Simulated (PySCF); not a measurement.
Working out the ionisation energy of Si

Si [Ne] 3s2 3p2 (3P) → Si⁺ [Ne] 3s2 3p1 (2P). All numbers are calculated (PySCF 2.14, scalar relativity by spin-free X2C-1e, in aug-cc-pVQZ-DK (7s6p4d3f2g, 84 functions)). Frozen: [Ne]. Energies in hartree (1 hartree = 27.21139 eV):

| part | Si (lower) | Si⁺ (upper) |
| --- | --- | --- |
| UHF | -289.461192 | -289.180943 |
| CCSD correlation | -0.076425 | -0.059762 |
| (T) | -0.002847 | -0.001183 |

**Question.** What does Hartree-Fock give?

**Answer.** (-289.180943) − (-289.461192) = 0.280249 hartree = 7.626 eV.

**Question.** What do CCSD and CCSD(T) give?

**Answer.** The CCSD correlation energies differ by 0.016663 hartree = 0.453 eV and the triples by 0.001664 hartree = 0.045 eV, so CCSD gives 8.079 eV and CCSD(T) 8.124 eV.

Measured between the centres of the two terms (NIST): 8.157 eV, so CCSD(T) (valence) is off by -0.033 eV.

What remains against the reference includes basis incompleteness, the frozen core and higher excitations.
